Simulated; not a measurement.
# The cluster PtO2: one molecule under many settings

How do the results and run time of the cluster PtO2 respond when the settings are drawn wide?

The runs use an electronic-structure code, Gaussian basis; the settings change from run to run.

### Step 1. The molecule

The structure was relaxed beforehand with PBE-D4 in a triple-zeta def2 set. Pt takes a core potential in def2 sets; no spin-orbit term is included.

3 atoms, charge 0, spin multiplicity 1.

Atoms are counted from 1 here; the program's logs count them from 0.

Bond lengths: Pt1–O2 1.711 Å, Pt1–O3 1.711 Å. Angles: O2–Pt1–O3 180.0°.

### Step 2. HSE06/def2-SVP

This run has the search for lower states set to off.

in.yaml reads:

```yaml
crystal:
  periodic: [false, false, false]
  atoms:
    - {symbol: Pt, position_ang: [0.000004, 0.000008, -0.000008]}
    - {symbol: O, position_ang: [-1.611157, 0.258618, -0.515831]}
    - {symbol: O, position_ang: [1.611153, -0.258625, 0.515839]}
basis:
  gaussian: {orbitals: def2-SVP}
hamiltonian: {xc: {name: HSE06}}
scf: {lower_state_search: off}
```

The run is started by

```console
dft run in.yaml --threads 4 --pin off --events-out ev --progress --plain --max-ram 3916MiB
```

Log:

```text
Functional definition: HSE06
  name "HSE06"
  cite "Heyd, Scuseria & Ernzerhof, J. Chem. Phys. 118, 8207 (2003) doi:10.1063/1.1564060"
  cite "Krukau, Vydrov, Izmaylov & Scuseria, J. Chem. Phys. 125, 224106 (2006) doi:10.1063/1.2404663"
  cite "Heyd & Scuseria, J. Chem. Phys. 120, 7274 (2004) doi:10.1063/1.1668634"
  cite "Ernzerhof & Perdew, J. Chem. Phys. 109, 3313 (1998) doi:10.1063/1.476928"
  cite "Perdew, Burke & Ernzerhof, Phys. Rev. Lett. 77, 3865 (1996) doi:10.1103/PhysRevLett.77.3865"
  parent pbe
  parameter a = 0.25
  parameter omega = 0.11/bohr
  # The whole range is PBE's own exchange, as in plane waves. The composition of these papers is wPBEh.
  exchange = pbe_x - a*pbe_x_sr(omega) + a*exact_x_sr(omega)
  correlation = pbe_c
these checks for a lower state are left out or cut short: stability, starts, cluster_reference, orbital_swaps, neighbouring_geometries, increment
624 factors; their error is unknown
52 factors; integrals over basis functions are off by at most 1.2e-5 eV
mean field evaluation 1: about -7323.0668 eV, gradient 6.3e1 eV
mean field evaluation 2: about -7281.9527 eV, gradient 1.5e2 eV
mean field evaluation 4: about -7330.0357 eV, gradient 3.7e0 eV
mean field evaluation 8: about -7330.1721 eV, gradient 6.6e-2 eV
mean field evaluation 16: about -7330.1721 eV, gradient 9.2e-6 eV
mean field -7330.17207841 eV, -269.3788553126 hartree, gradient 9.2e-6 eV, S^2 0.000000; 0 other end points of the search recorded, 0 dependent functions left out
reference -7330.17211806 eV, -269.3788567697 hartree; 17, 17 occupied and 43, 43 virtual orbitals, 624 factors
Total energy: -7330.17211806 eV, -269.3788567697 hartree
Checks for a lower state left out: stability, starts, cluster_reference, orbital_swaps, neighbouring_geometries, increment
```

Run time: 0.4 s. Hardware: 4 threads of Arm Neoverse V1, shared host.

### Step 3. r2SCANh/def2-mTZVPP

Options: coordinates scaled by 0.92, D3(BJ) with three-body dispersion, the search for lower states set to off.

in.yaml reads:

```yaml
crystal:
  periodic: [false, false, false]
  atoms:
    - {symbol: Pt, position_ang: [0.000004, 0.000007, -0.000008]}
    - {symbol: O, position_ang: [-1.482264, 0.237928, -0.474564]}
    - {symbol: O, position_ang: [1.482260, -0.237935, 0.474572]}
basis:
  gaussian: {orbitals: def2-mTZVPP}
hamiltonian: {xc: {name: r2SCANh}, dispersion: d3bjatm}
scf: {lower_state_search: off}
output: {forces: true}
```

The command is unchanged.

Log (excerpt; [...] marks lines left out):

```text
Functional definition: r2SCANh
  name "r2SCANh"
  cite "Bursch, Neugebauer, Ehlert & Grimme, J. Chem. Phys. 156, 134105 (2022) doi:10.1063/5.0086040"
  cite "Furness, Kaplan, Ning, Perdew & Sun, J. Phys. Chem. Lett. 11, 8208 (2020) doi:10.1021/acs.jpclett.0c02405"
  cite "Furness, Kaplan, Ning, Perdew & Sun, J. Phys. Chem. Lett. 11, 9248 (2020) doi:10.1021/acs.jpclett.0c03077"
  parent r2scan
[...]
651 factors; their error is unknown
[...]
mean field -7337.03356762 eV, -269.6310103902 hartree, gradient 4.0e-6 eV, S^2 0.000000; 0 other end points of the search recorded, 0 dependent functions left out
[...]
reference -7337.03357842 eV, -269.6310107871 hartree; 17, 17 occupied and 67, 67 virtual orbitals, 651 factors
Total energy: -7337.04498620 eV, -269.6314300153 hartree
Atom 0 at     0.000004     0.000007    -0.000008 Å, force     0.000092     0.000174    -0.000199 eV/Å
Atom 1 at    -1.482264     0.237928    -0.474564 Å, force   -10.850943     1.741690    -3.473975 eV/Å
Atom 2 at     1.482260    -0.237935     0.474572 Å, force    10.850852    -1.741864     3.474174 eV/Å
Dipole moment:     0.000000     0.000001    -0.000001 e Å
Checks for a lower state left out: stability, starts, cluster_reference, orbital_swaps, neighbouring_geometries, increment
```

Run time: 1.1 s. Hardware: 4 threads of Arm Neoverse V1, shared host.

Largest force 11.526 eV/Å, dipole 0.00 D.

### Step 4. B97/def2-SVP

Options: multiplicity 3, atoms shaken by 0.08 Å, the search for lower states set to light.

in.yaml reads:

```yaml
crystal:
  periodic: [false, false, false]
  atoms:
    - {symbol: Pt, position_ang: [0.117916, -0.103454, -0.145995]}
    - {symbol: O, position_ang: [-1.649080, 0.379985, -0.537778]}
    - {symbol: O, position_ang: [1.559318, -0.294525, 0.600832]}
basis:
  gaussian: {orbitals: def2-SVP}
magnetization: {spin_polarized: true, initial_magnetization: 2}
hamiltonian: {xc: {name: B97}}
scf: {lower_state_search: light}
output: {forces: true}
```

Same command.

Log (excerpt; [...] marks lines left out):

```text
Functional definition: B97
  name "B97"
  cite "Becke, J. Chem. Phys. 107, 8554 (1997) doi:10.1063/1.475007"
[...]
      + integral(e_c_pw_opposite_spin*poly(b97_u_opposite, cos0, cos1, cos2))
582 factors; integrals over basis functions are off by at most 9.9e-4 eV
[...]
mean field -7332.48979846 eV, -269.4640299532 hartree, gradient 4.4e-6 eV, S^2 2.243256; 4 other end points of the search recorded, 0 dependent functions left out
[...]
reference -7332.48982423 eV, -269.4640309003 hartree; 18, 16 occupied and 42, 44 virtual orbitals, 582 factors
Total energy: -7332.48982423 eV, -269.4640309003 hartree
Atom 0 at     0.117916    -0.103454    -0.145995 Å, force    -8.475277     1.447517    -3.710241 eV/Å
Atom 1 at    -1.649080     0.379985    -0.537778 Å, force     2.481504    -0.667272     0.574694 eV/Å
Atom 2 at     1.559318    -0.294525     0.600832 Å, force     5.993773    -0.780245     3.135547 eV/Å
Dipole moment:     0.280856    -0.136167    -0.062410 e Å
```

Run time: 12 s. Hardware: 4 threads of Arm Neoverse V1, shared host.

Largest force 9.364 eV/Å, dipole 1.53 D, ⟨S²⟩ 2.243. The spin excess of 0.24 shows a contaminated determinant.

### Step 5. wB97X/def2-SVPD


in.yaml reads:

```yaml
crystal:
  periodic: [false, false, false]
  atoms:
    - {symbol: Pt, position_ang: [-0.001116, 0.018148, -0.030852]}
    - {symbol: O, position_ang: [-1.678426, 0.312574, -0.502915]}
    - {symbol: O, position_ang: [1.602086, -0.337137, 0.497142]}
basis:
  gaussian: {orbitals: def2-SVPD}
hamiltonian: {xc: {name: wB97X}}
scf: {omitted_lower_state_checks: [starts]}
```

Launched as before.

Log (excerpt; [...] marks lines left out):

```text
Functional definition: wB97X
  name "wB97X"
  cite "Chai & Head-Gordon, J. Chem. Phys. 128, 084106 (2008) doi:10.1063/1.2834918"
  cite "Becke, J. Chem. Phys. 107, 8554 (1997) doi:10.1063/1.475007"
[...]
  # The coefficients of nought are those of the uniform gas.
[...]
      + exact_x_lr(omega)
[...]
      + integral(e_c_pw_opposite_spin*poly(b97_u_opposite, 1, cos1, cos2, cos3, cos4))
[...]
708 factors; their error is unknown
210 factors; integrals over basis functions are off by at most 2.6e-5 eV
[...]
mean field -7333.99984894 eV, -269.5195232848 hartree, gradient 4.9e-5 eV, S^2 0.000000; 0 other end points of the search recorded, 0 dependent functions left out
reference -7333.99981647 eV, -269.5195220917 hartree; 17, 17 occupied and 64, 64 virtual orbitals, 708 factors
Total energy: -7333.99981647 eV, -269.5195220917 hartree
Checks for a lower state left out: starts
```

Run time: 1.8 s. Hardware: 4 threads of Arm Neoverse V1, shared host.

### Step 6. The runs in one table

| level | charge | multiplicity | geometry | functions | energy (eV) | time |
| --- | --- | --- | --- | --- | --- | --- |
| HSE06/def2-SVP | 0 | 1 | relaxed | 60 | -7330.172 | 0.4 s |
| r2SCANh/def2-mTZVPP | 0 | 1 | scaled | 84 | -7337.045 | 1.1 s |
| B97/def2-SVP | 0 | 3 | shaken | 60 | -7332.490 | 12 s |
| wB97X/def2-SVPD | 0 | 1 | shaken | 81 | -7334.000 | 1.8 s |

### Step 7. Outcome

| quantity | value |
| --- | --- |
| runs | 4 |
| quickest | HSE06/def2-SVP, 0.4 s |
| slowest | B97/def2-SVP, 12 s |

The runs differ in state or geometry as well as level, so their energies can't be set against each other. B97/def2-SVP took 30 times as long as HSE06/def2-SVP. The jobs differ in tasks and options as well as level.
